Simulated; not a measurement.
# AlSiH (singlet): PBE, r2SCAN, PBE0, B3LYP, wB97M-V, HSE06, B2PLYP over vertical spin and charge gaps and displaced geometries, cc-pVTZ, part 2 of 3

Gaussian basis; cc-pVTZ, all electrons in the functionals, frozen cores in the correlation of double hybrids and RPA. The steps go on from the part before.

**13. PBE0, displaced geometry v2**

The input, in.yaml:

```yaml
crystal:
  periodic: [false, false, false]
  atoms:
    - {symbol: Si, position_ang: [0.080919, -0.069607, 1.272070]}
    - {symbol: Al, position_ang: [-0.083955, 0.019133, -1.361637]}
    - {symbol: H, position_ang: [-0.007335, 1.427366, 1.004373]}
basis:
  gaussian: {orbitals: cc-pVTZ}
magnetization: {spin_polarized: true, initial_magnetization: 0}
hamiltonian: {xc: {name: PBE0}}
output: {forces: true, orbitals: {seedname: orbitals}}
```

The run is started by

```bash
> dft run in.yaml --threads 1 --pin off --events-out ev --progress --plain --max-ram 2393MiB
```

The program printed, shortened:

```text
Functional definition: PBE0
  name "PBE0"
  cite "Adamo & Barone, J. Chem. Phys. 110, 6158 (1999) doi:10.1063/1.478522"
  cite "Perdew, Burke & Ernzerhof, Phys. Rev. Lett. 77, 3865 (1996) doi:10.1103/PhysRevLett.77.3865"
  parent pbe
[...]
629 factors; their error is unknown
[...]
mean field -14481.93089411 eV, -532.2011441532 hartree, gradient 6.1e-6 eV, S^2 1.010244; 11 other end points of the search recorded, 0 dependent functions left out
[...]
reference -14481.93091710 eV, -532.2011449981 hartree; 14, 14 occupied and 68, 68 virtual orbitals, 629 factors
Total energy: -14481.93091710 eV, -532.2011449981 hartree
Atom 0 at     0.080919    -0.069607     1.272070 Å, force    -0.028611    -0.370302    -0.760945 eV/Å
Atom 1 at    -0.083955     0.019133    -1.361637 Å, force     0.052697    -0.016980     0.850760 eV/Å
Atom 2 at    -0.007335     1.427366     1.004373 Å, force    -0.024086     0.387282    -0.089815 eV/Å
Dipole moment:    -0.021103    -0.012240    -0.355699 e Å
```

It took 16 s on 1 thread of Intel Xeon at 2.60GHz, shared host.

From the report: ⟨S²⟩ of the determinant 1.010 (pure singlet: 0.00). The determinant of PBE0 (⟨S²⟩ 1.01) is far from a pure spin state, so its energy mixes those of several spin states; that is harmless only where they are near-degenerate.

From charge 0, singlet: 0.0 kJ/mol.

**14. B3LYP, charge 0, singlet**

The input, in.yaml:

```yaml
crystal:
  periodic: [false, false, false]
  atoms:
    - {symbol: Si, position_ang: [0.000000, -0.066010, 1.277710]}
    - {symbol: Al, position_ang: [0.000000, 0.014356, -1.367591]}
    - {symbol: H, position_ang: [0.000000, 1.455013, 1.006599]}
basis:
  gaussian: {orbitals: cc-pVTZ}
magnetization: {spin_polarized: true, initial_magnetization: 0}
hamiltonian: {xc: {name: B3LYP}}
```

Same command.

The program printed, shortened:

```text
Functional definition: B3LYP
  name "B3LYP"
  cite "Stephens, Devlin, Chabalowski & Frisch, J. Phys. Chem. 98, 11623 (1994) doi:10.1021/j100096a001"
  cite "Becke, Phys. Rev. A 38, 3098 (1988) doi:10.1103/PhysRevA.38.3098"
  cite "Lee, Yang & Parr, Phys. Rev. B 37, 785 (1988) doi:10.1103/PhysRevB.37.785"
  cite "Vosko, Wilk & Nusair, Can. J. Phys. 58, 1200 (1980) doi:10.1139/p80-159"
[...]
629 factors; their error is unknown
[...]
mean field -14489.52974117 eV, -532.4803966320 hartree, gradient 5.2e-6 eV, S^2 0.975590; 10 other end points of the search recorded, 0 dependent functions left out
reference -14489.52993435 eV, -532.4804037314 hartree; 14, 14 occupied and 68, 68 virtual orbitals, 629 factors
Total energy: -14489.52993435 eV, -532.4804037314 hartree
```

Run time: 15 s. Hardware: 1 thread of Intel Xeon at 2.60GHz, shared host.

From the report: ⟨S²⟩ of the determinant 0.976 (pure singlet: 0.00). The determinant of B3LYP (⟨S²⟩ 0.98) is far from a pure spin state, so its energy mixes those of several spin states; that is harmless only where they are near-degenerate.

**15. B3LYP, charge 1, doublet**

Changes to in.yaml since step 14:

```diff
@@ -8,3 +8,4 @@
   gaussian: {orbitals: cc-pVTZ}
-magnetization: {spin_polarized: true, initial_magnetization: 0}
+total_charge: 1
+magnetization: {spin_polarized: true, initial_magnetization: 1}
 hamiltonian: {xc: {name: B3LYP}}
```

The command is unchanged.

The program printed, shortened:

```text
Functional definition: B3LYP
  name "B3LYP"
  cite "Stephens, Devlin, Chabalowski & Frisch, J. Phys. Chem. 98, 11623 (1994) doi:10.1021/j100096a001"
  cite "Becke, Phys. Rev. A 38, 3098 (1988) doi:10.1103/PhysRevA.38.3098"
  cite "Lee, Yang & Parr, Phys. Rev. B 37, 785 (1988) doi:10.1103/PhysRevB.37.785"
  cite "Vosko, Wilk & Nusair, Can. J. Phys. 58, 1200 (1980) doi:10.1139/p80-159"
[...]
629 factors; their error is unknown
[...]
mean field -14482.43269613 eV, -532.2195850374 hartree, gradient 1.4e-6 eV, S^2 0.761253; 5 other end points of the search recorded, 0 dependent functions left out
reference -14482.43289513 eV, -532.2195923505 hartree; 14, 13 occupied and 68, 69 virtual orbitals, 629 factors
Total energy: -14482.43289513 eV, -532.2195923505 hartree
```

Run time: 6 s. Hardware: 1 thread of Intel Xeon at 2.60GHz, shared host.

From the report: ⟨S²⟩ of the determinant 0.761 (pure doublet: 0.75).

From charge 0, singlet: +684.8 kJ/mol.

**16. B3LYP, displaced geometry v1**

The input, in.yaml:

```yaml
crystal:
  periodic: [false, false, false]
  atoms:
    - {symbol: Si, position_ang: [-0.000446, -0.059018, 1.284043]}
    - {symbol: Al, position_ang: [-0.001279, 0.005205, -1.372411]}
    - {symbol: H, position_ang: [0.046685, 1.505172, 0.959166]}
basis:
  gaussian: {orbitals: cc-pVTZ}
magnetization: {spin_polarized: true, initial_magnetization: 0}
hamiltonian: {xc: {name: B3LYP}}
```

The command is unchanged.

The program printed, shortened:

```text
Functional definition: B3LYP
  name "B3LYP"
  cite "Stephens, Devlin, Chabalowski & Frisch, J. Phys. Chem. 98, 11623 (1994) doi:10.1021/j100096a001"
  cite "Becke, Phys. Rev. A 38, 3098 (1988) doi:10.1103/PhysRevA.38.3098"
  cite "Lee, Yang & Parr, Phys. Rev. B 37, 785 (1988) doi:10.1103/PhysRevB.37.785"
  cite "Vosko, Wilk & Nusair, Can. J. Phys. 58, 1200 (1980) doi:10.1139/p80-159"
[...]
629 factors; their error is unknown
[...]
mean field -14489.50756869 eV, -532.4795818085 hartree, gradient 7.6e-6 eV, S^2 0.971908; 10 other end points of the search recorded, 0 dependent functions left out
reference -14489.50776233 eV, -532.4795889246 hartree; 14, 14 occupied and 68, 68 virtual orbitals, 629 factors
Total energy: -14489.50776233 eV, -532.4795889246 hartree
```

It took 17 s on 1 thread of Intel Xeon at 2.60GHz, shared host.

From the report: ⟨S²⟩ of the determinant 0.972 (pure singlet: 0.00). The determinant of B3LYP (⟨S²⟩ 0.97) is far from a pure spin state, so its energy mixes those of several spin states; that is harmless only where they are near-degenerate.

From charge 0, singlet: +2.1 kJ/mol.

**17. B3LYP, displaced geometry v2**

The input, in.yaml:

```yaml
crystal:
  periodic: [false, false, false]
  atoms:
    - {symbol: Si, position_ang: [0.080919, -0.069607, 1.272070]}
    - {symbol: Al, position_ang: [-0.083955, 0.019133, -1.361637]}
    - {symbol: H, position_ang: [-0.007335, 1.427366, 1.004373]}
basis:
  gaussian: {orbitals: cc-pVTZ}
magnetization: {spin_polarized: true, initial_magnetization: 0}
hamiltonian: {xc: {name: B3LYP}}
```

Same command.

The program printed, shortened:

```text
Functional definition: B3LYP
  name "B3LYP"
  cite "Stephens, Devlin, Chabalowski & Frisch, J. Phys. Chem. 98, 11623 (1994) doi:10.1021/j100096a001"
  cite "Becke, Phys. Rev. A 38, 3098 (1988) doi:10.1103/PhysRevA.38.3098"
  cite "Lee, Yang & Parr, Phys. Rev. B 37, 785 (1988) doi:10.1103/PhysRevB.37.785"
  cite "Vosko, Wilk & Nusair, Can. J. Phys. 58, 1200 (1980) doi:10.1139/p80-159"
[...]
629 factors; their error is unknown
[...]
mean field -14489.53002026 eV, -532.4804068882 hartree, gradient 9.6e-6 eV, S^2 0.977890; 10 other end points of the search recorded, 0 dependent functions left out
reference -14489.53021321 eV, -532.4804139790 hartree; 14, 14 occupied and 68, 68 virtual orbitals, 629 factors
Total energy: -14489.53021321 eV, -532.4804139790 hartree
```

Run time: 18 s. Hardware: 1 thread of Intel Xeon at 2.60GHz, shared host.

From the report: ⟨S²⟩ of the determinant 0.978 (pure singlet: 0.00). The determinant of B3LYP (⟨S²⟩ 0.98) is far from a pure spin state, so its energy mixes those of several spin states; that is harmless only where they are near-degenerate.

From charge 0, singlet: 0.0 kJ/mol.

**18. wB97M-V, charge 0, singlet**

The input, in.yaml:

```yaml
crystal:
  periodic: [false, false, false]
  atoms:
    - {symbol: Si, position_ang: [0.000000, -0.066010, 1.277710]}
    - {symbol: Al, position_ang: [0.000000, 0.014356, -1.367591]}
    - {symbol: H, position_ang: [0.000000, 1.455013, 1.006599]}
basis:
  gaussian: {orbitals: cc-pVTZ}
magnetization: {spin_polarized: true, initial_magnetization: 0}
hamiltonian: {xc: {name: wB97M-V}}
output: {forces: true, orbitals: {seedname: orbitals}}
```

The command is unchanged.

The program printed:

```text
Functional definition: wB97M-V
  name "wB97M-V"
  cite "Mardirossian & Head-Gordon, J. Chem. Phys. 144, 214110 (2016) doi:10.1063/1.4952647"
  cite "Becke, J. Chem. Phys. 107, 8554 (1997) doi:10.1063/1.475007"
  cite "Vydrov & Van Voorhis, J. Chem. Phys. 133, 244103 (2010) doi:10.1063/1.3521275"
  # Of w^i u^j: cxij and so on, Table III.
  parameter omega = 0.3/bohr
  parameter cx = 0.15
  parameter cx01 = 1.007
  parameter cx10 = 0.259
  parameter css00 = 0.443
  parameter css04 = -1.437
  parameter css10 = -4.535
  parameter css20 = -3.390
  parameter css43 = 4.278
  parameter cos00 = 1.000
  parameter cos10 = 1.358
  parameter cos20 = 2.924
  parameter cos21 = -8.812
  parameter cos60 = -1.390
  parameter cos61 = 9.142
  parameter b = 6.0
  parameter c = 0.01
  gx(w, u) = 1 - cx + cx01*u + cx10*w
  gss(w, u) = css00 + css04*u^4 + css10*w + css20*w^2 + css43*w^4*u^3
  gos(w, u) = cos00 + cos10*w + (cos20 + cos21*u)*w^2 + (cos60 + cos61*u)*w^6
  exchange = spin_sum(e_x_unif_sr(omega)*gx(b97_w, b97_u_x)) + cx*exact_x_sr(omega) + exact_x_lr(omega)
  correlation = spin_sum(e_c_pw_mod_same_spin*gss(b97_w, b97_u_same))
      + integral(e_c_pw_mod_opposite_spin*gos(b97_w_opposite, b97_u_opposite)) + vv10(b, c)
617 factors; their error is unknown
136 factors; integrals over basis functions are off by at most 6.3e-5 eV
mean field evaluation 1: about -14484.6672 eV, gradient 1.1e1 eV
mean field evaluation 2: about -14484.9936 eV, gradient 1.2e1 eV
mean field evaluation 4: about -14486.3554 eV, gradient 4.0e-1 eV
mean field evaluation 8: about -14486.3823 eV, gradient 9.6e-2 eV
mean field evaluation 16: about -14486.3825 eV, gradient 3.1e-4 eV
mean field evaluation 32: about -14487.1802 eV, gradient 2.0e-2 eV
mean field evaluation 64: about -14487.1589 eV, gradient 5.7e-4 eV
mean field evaluation 96: about -14486.3825 eV, gradient 2.2e-5 eV
mean field -14487.18024711 eV, -532.3940543178 hartree, gradient 5.9e-6 eV, S^2 0.855199; 9 other end points of the search recorded, 0 dependent functions left out
the calculation of the forces begins
reference -14487.18028133 eV, -532.3940555755 hartree; 14, 14 occupied and 68, 68 virtual orbitals, 617 factors
Total energy: -14487.18028133 eV, -532.3940555755 hartree
Atom 0 at     0.000000    -0.066010     1.277710 Å, force     0.000000     0.028460    -0.559674 eV/Å
Atom 1 at     0.000000     0.014356    -1.367591 Å, force    -0.000000     0.020093     0.618652 eV/Å
Atom 2 at     0.000000     1.455013     1.006599 Å, force    -0.000000    -0.048553    -0.058977 eV/Å
Dipole moment:    -0.000000    -0.053355    -0.380373 e Å
```

Wall time 50 s (1 thread of Intel Xeon at 2.60GHz, shared host); peak memory 0.3 GiB.

From the report: ⟨S²⟩ of the determinant 0.855 (pure singlet: 0.00). The determinant of wB97M-V (⟨S²⟩ 0.86) is far from a pure spin state, so its energy mixes those of several spin states; that is harmless only where they are near-degenerate.

**19. wB97M-V, charge 1, doublet**

Changes to in.yaml since step 18:

```diff
@@ -8,3 +8,4 @@
   gaussian: {orbitals: cc-pVTZ}
-magnetization: {spin_polarized: true, initial_magnetization: 0}
+total_charge: 1
+magnetization: {spin_polarized: true, initial_magnetization: 1}
 hamiltonian: {xc: {name: wB97M-V}}
```

Same command.

The program printed:

```text
Functional definition: wB97M-V
  name "wB97M-V"
  cite "Mardirossian & Head-Gordon, J. Chem. Phys. 144, 214110 (2016) doi:10.1063/1.4952647"
  cite "Becke, J. Chem. Phys. 107, 8554 (1997) doi:10.1063/1.475007"
  cite "Vydrov & Van Voorhis, J. Chem. Phys. 133, 244103 (2010) doi:10.1063/1.3521275"
  # Of w^i u^j: cxij and so on, Table III.
  parameter omega = 0.3/bohr
  parameter cx = 0.15
  parameter cx01 = 1.007
  parameter cx10 = 0.259
  parameter css00 = 0.443
  parameter css04 = -1.437
  parameter css10 = -4.535
  parameter css20 = -3.390
  parameter css43 = 4.278
  parameter cos00 = 1.000
  parameter cos10 = 1.358
  parameter cos20 = 2.924
  parameter cos21 = -8.812
  parameter cos60 = -1.390
  parameter cos61 = 9.142
  parameter b = 6.0
  parameter c = 0.01
  gx(w, u) = 1 - cx + cx01*u + cx10*w
  gss(w, u) = css00 + css04*u^4 + css10*w + css20*w^2 + css43*w^4*u^3
  gos(w, u) = cos00 + cos10*w + (cos20 + cos21*u)*w^2 + (cos60 + cos61*u)*w^6
  exchange = spin_sum(e_x_unif_sr(omega)*gx(b97_w, b97_u_x)) + cx*exact_x_sr(omega) + exact_x_lr(omega)
  correlation = spin_sum(e_c_pw_mod_same_spin*gss(b97_w, b97_u_same))
      + integral(e_c_pw_mod_opposite_spin*gos(b97_w_opposite, b97_u_opposite)) + vv10(b, c)
617 factors; their error is unknown
136 factors; integrals over basis functions are off by at most 6.3e-5 eV
mean field evaluation 1: about -14478.2794 eV, gradient 1.2e1 eV
mean field evaluation 2: about -14479.6202 eV, gradient 7.1e0 eV
mean field evaluation 4: about -14480.0186 eV, gradient 3.3e-1 eV
mean field evaluation 8: about -14480.0443 eV, gradient 8.9e-2 eV
mean field evaluation 16: about -14480.0444 eV, gradient 1.2e-3 eV
mean field evaluation 32: about -14480.3965 eV, gradient 6.2e-2 eV
mean field -14480.39665194 eV, -532.1447617934 hartree, gradient 6.2e-6 eV, S^2 0.759235; 2 other end points of the search recorded, 0 dependent functions left out
the calculation of the forces begins
reference -14480.39669031 eV, -532.1447632034 hartree; 14, 13 occupied and 68, 69 virtual orbitals, 617 factors
Total energy: -14480.39669031 eV, -532.1447632034 hartree
Atom 0 at     0.000000    -0.066010     1.277710 Å, force     0.000000     0.192258     0.514922 eV/Å
Atom 1 at     0.000000     0.014356    -1.367591 Å, force     0.000000     0.036411    -0.519821 eV/Å
Atom 2 at     0.000000     1.455013     1.006599 Å, force    -0.000000    -0.228668     0.004900 eV/Å
Dipole moment:     0.000000    -0.031029    -0.402481 e Å
```

It took 22 s on 1 thread of Intel Xeon at 2.60GHz, shared host; peak memory 0.3 GiB.

From the report: ⟨S²⟩ of the determinant 0.759 (pure doublet: 0.75).

From charge 0, singlet: +654.5 kJ/mol.

**20. wB97M-V, displaced geometry v1**

The input, in.yaml:

```yaml
crystal:
  periodic: [false, false, false]
  atoms:
    - {symbol: Si, position_ang: [-0.000446, -0.059018, 1.284043]}
    - {symbol: Al, position_ang: [-0.001279, 0.005205, -1.372411]}
    - {symbol: H, position_ang: [0.046685, 1.505172, 0.959166]}
basis:
  gaussian: {orbitals: cc-pVTZ}
magnetization: {spin_polarized: true, initial_magnetization: 0}
hamiltonian: {xc: {name: wB97M-V}}
output: {forces: true, orbitals: {seedname: orbitals}}
```

The command is unchanged.

The program printed:

```text
Functional definition: wB97M-V
  name "wB97M-V"
  cite "Mardirossian & Head-Gordon, J. Chem. Phys. 144, 214110 (2016) doi:10.1063/1.4952647"
  cite "Becke, J. Chem. Phys. 107, 8554 (1997) doi:10.1063/1.475007"
  cite "Vydrov & Van Voorhis, J. Chem. Phys. 133, 244103 (2010) doi:10.1063/1.3521275"
  # Of w^i u^j: cxij and so on, Table III.
  parameter omega = 0.3/bohr
  parameter cx = 0.15
  parameter cx01 = 1.007
  parameter cx10 = 0.259
  parameter css00 = 0.443
  parameter css04 = -1.437
  parameter css10 = -4.535
  parameter css20 = -3.390
  parameter css43 = 4.278
  parameter cos00 = 1.000
  parameter cos10 = 1.358
  parameter cos20 = 2.924
  parameter cos21 = -8.812
  parameter cos60 = -1.390
  parameter cos61 = 9.142
  parameter b = 6.0
  parameter c = 0.01
  gx(w, u) = 1 - cx + cx01*u + cx10*w
  gss(w, u) = css00 + css04*u^4 + css10*w + css20*w^2 + css43*w^4*u^3
  gos(w, u) = cos00 + cos10*w + (cos20 + cos21*u)*w^2 + (cos60 + cos61*u)*w^6
  exchange = spin_sum(e_x_unif_sr(omega)*gx(b97_w, b97_u_x)) + cx*exact_x_sr(omega) + exact_x_lr(omega)
  correlation = spin_sum(e_c_pw_mod_same_spin*gss(b97_w, b97_u_same))
      + integral(e_c_pw_mod_opposite_spin*gos(b97_w_opposite, b97_u_opposite)) + vv10(b, c)
617 factors; their error is unknown
136 factors; integrals over basis functions are off by at most 6.3e-5 eV
mean field evaluation 1: about -14484.7195 eV, gradient 1.0e1 eV
mean field evaluation 2: about -14485.0787 eV, gradient 1.1e1 eV
mean field evaluation 4: about -14486.3272 eV, gradient 4.0e-1 eV
mean field evaluation 8: about -14486.3539 eV, gradient 9.8e-2 eV
mean field evaluation 16: about -14486.3542 eV, gradient 2.9e-4 eV
mean field evaluation 32: about -14487.1572 eV, gradient 2.4e-4 eV
mean field evaluation 64: about -14487.1335 eV, gradient 1.0e-4 eV
mean field evaluation 96: about -14487.1452 eV, gradient 5.9e-1 eV
mean field -14487.15724222 eV, -532.3932089036 hartree, gradient 6.4e-6 eV, S^2 0.848023; 9 other end points of the search recorded, 0 dependent functions left out
the calculation of the forces begins
reference -14487.15727651 eV, -532.3932101640 hartree; 14, 14 occupied and 68, 68 virtual orbitals, 617 factors
Total energy: -14487.15727651 eV, -532.3932101640 hartree
Atom 0 at    -0.000446    -0.059018     1.284043 Å, force     0.017857     0.612601    -0.701802 eV/Å
Atom 1 at    -0.001279     0.005205    -1.372411 Å, force     0.001944     0.041167     0.663159 eV/Å
Atom 2 at     0.046685     1.505172     0.959166 Å, force    -0.019801    -0.653768     0.038643 eV/Å
Dipole moment:    -0.002855    -0.080881    -0.382493 e Å
```

Wall time 48 s (1 thread of Intel Xeon at 2.60GHz, shared host); peak memory 0.3 GiB.

From the report: ⟨S²⟩ of the determinant 0.848 (pure singlet: 0.00). The determinant of wB97M-V (⟨S²⟩ 0.85) is far from a pure spin state, so its energy mixes those of several spin states; that is harmless only where they are near-degenerate.

From charge 0, singlet: +2.2 kJ/mol.

**21. wB97M-V, displaced geometry v2**

The input, in.yaml:

```yaml
crystal:
  periodic: [false, false, false]
  atoms:
    - {symbol: Si, position_ang: [0.080919, -0.069607, 1.272070]}
    - {symbol: Al, position_ang: [-0.083955, 0.019133, -1.361637]}
    - {symbol: H, position_ang: [-0.007335, 1.427366, 1.004373]}
basis:
  gaussian: {orbitals: cc-pVTZ}
magnetization: {spin_polarized: true, initial_magnetization: 0}
hamiltonian: {xc: {name: wB97M-V}}
output: {forces: true, orbitals: {seedname: orbitals}}
```

The command is unchanged.

The program printed:

```text
Functional definition: wB97M-V
  name "wB97M-V"
  cite "Mardirossian & Head-Gordon, J. Chem. Phys. 144, 214110 (2016) doi:10.1063/1.4952647"
  cite "Becke, J. Chem. Phys. 107, 8554 (1997) doi:10.1063/1.475007"
  cite "Vydrov & Van Voorhis, J. Chem. Phys. 133, 244103 (2010) doi:10.1063/1.3521275"
  # Of w^i u^j: cxij and so on, Table III.
  parameter omega = 0.3/bohr
  parameter cx = 0.15
  parameter cx01 = 1.007
  parameter cx10 = 0.259
  parameter css00 = 0.443
  parameter css04 = -1.437
  parameter css10 = -4.535
  parameter css20 = -3.390
  parameter css43 = 4.278
  parameter cos00 = 1.000
  parameter cos10 = 1.358
  parameter cos20 = 2.924
  parameter cos21 = -8.812
  parameter cos60 = -1.390
  parameter cos61 = 9.142
  parameter b = 6.0
  parameter c = 0.01
  gx(w, u) = 1 - cx + cx01*u + cx10*w
  gss(w, u) = css00 + css04*u^4 + css10*w + css20*w^2 + css43*w^4*u^3
  gos(w, u) = cos00 + cos10*w + (cos20 + cos21*u)*w^2 + (cos60 + cos61*u)*w^6
  exchange = spin_sum(e_x_unif_sr(omega)*gx(b97_w, b97_u_x)) + cx*exact_x_sr(omega) + exact_x_lr(omega)
  correlation = spin_sum(e_c_pw_mod_same_spin*gss(b97_w, b97_u_same))
      + integral(e_c_pw_mod_opposite_spin*gos(b97_w_opposite, b97_u_opposite)) + vv10(b, c)
617 factors; their error is unknown
136 factors; integrals over basis functions are off by at most 6.3e-5 eV
mean field evaluation 1: about -14484.6519 eV, gradient 1.1e1 eV
mean field evaluation 2: about -14484.9715 eV, gradient 1.2e1 eV
mean field evaluation 4: about -14486.3650 eV, gradient 4.1e-1 eV
mean field evaluation 8: about -14486.3920 eV, gradient 9.5e-2 eV
mean field evaluation 16: about -14486.3922 eV, gradient 3.0e-4 eV
mean field evaluation 32: about -14487.1821 eV, gradient 6.5e-4 eV
mean field evaluation 64: about -14487.1636 eV, gradient 2.0e-4 eV
mean field -14487.18210815 eV, -532.3941227097 hartree, gradient 6.8e-6 eV, S^2 0.861105; 8 other end points of the search recorded, 0 dependent functions left out
the calculation of the forces begins
reference -14487.18214232 eV, -532.3941239655 hartree; 14, 14 occupied and 68, 68 virtual orbitals, 617 factors
Total energy: -14487.18214232 eV, -532.3941239655 hartree
Atom 0 at     0.080919    -0.069607     1.272070 Å, force    -0.017448    -0.272472    -0.500797 eV/Å
Atom 1 at    -0.083955     0.019133    -1.361637 Å, force     0.036223     0.011029     0.602679 eV/Å
Atom 2 at    -0.007335     1.427366     1.004373 Å, force    -0.018775     0.261443    -0.101881 eV/Å
Dipole moment:    -0.020997    -0.042593    -0.377874 e Å
```

It took 55 s on 1 thread of Intel Xeon at 2.60GHz, shared host; peak memory 0.3 GiB.

From the report: ⟨S²⟩ of the determinant 0.861 (pure singlet: 0.00). The determinant of wB97M-V (⟨S²⟩ 0.86) is far from a pure spin state, so its energy mixes those of several spin states; that is harmless only where they are near-degenerate.

From charge 0, singlet: -0.2 kJ/mol.

[end of part 2 of 3]
